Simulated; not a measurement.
For cubic ReO3, PBE+SOC (plane waves, PAW) gives:

```
Property                         Result
------------------------------  -------
equilibrium lattice constant a  3.775 Å
bulk modulus                    240 GPa
```

Problem. What does r²SCAN+SOC (PAW) give for the same quantities?

Solution. 
- lattice constant a: 3.746 Å (shrinks by 0.8 %)
- bulk modulus: 264 GPa (grows by 10 %)

For comparison: lattice constant a 3.750 Å (measured, 12 K, zero-point motion not removed; as tabulated in Božin et al. (2012), arXiv:1206.7116).

Changes are worked out from the printed values.

Unless a cell is named, each level is at its own relaxed cell (PBE+SOC 13.45, r²SCAN+SOC 13.14 Å³/atom).

Levels without +SOC leave out spin–orbit coupling, which shifts energies and cells of such heavy elements.

The program's density-functional and Hartree–Fock values are scalar-relativistic unless marked +SOC, with PAW data made under PBE.
